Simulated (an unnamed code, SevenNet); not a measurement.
## Ladder of methods for the lattice parameter c of 1T (CdI2-type) TiSe₂

Reference value: 5.996 Å (measured, temperature not stated, zero-point anharmonic expansion removed (computed with revB86b-DF2); no thermal correction; as tabulated in Björkman (2014), arXiv:1406.2436).

Put these levels in order of the lattice parameter c that they give for 1T (CdI2-type) TiSe₂, smallest first: PBE (unnamed code), PBE-D3(BJ) (unnamed code), PBE0 (unnamed code), PBEsol (unnamed code), SevenNet-0 (SevenNet).

PBE-D3(BJ) (5.863 Å), PBEsol (5.963 Å), PBE0 (6.667 Å), PBE (6.728 Å), SevenNet-0 (6.780 Å)

Differences against the reference: SevenNet-0 +13.1 %, PBE +12.2 %, PBEsol -0.55 %, PBE-D3(BJ) -2.22 %, PBE0 +11.2 %.

Zero-point expansion is taken out of the measured value, but thermal expansion isn't, so some thermal expansion may remain in the comparison.  PBE, PBEsol, PBE0: the cell comes from a level without a dispersion term, which matters for the spacing of layers, chains or molecules. Cutoffs and k meshes differ between the levels. The unnamed code's density-functional and Hartree–Fock values are scalar-relativistic unless marked +SOC, with PAW data made under PBE.

Machine-learned potentials (SevenNet-0) are trained on DFT data, which may include these solids.

Differences are worked out from the printed values.
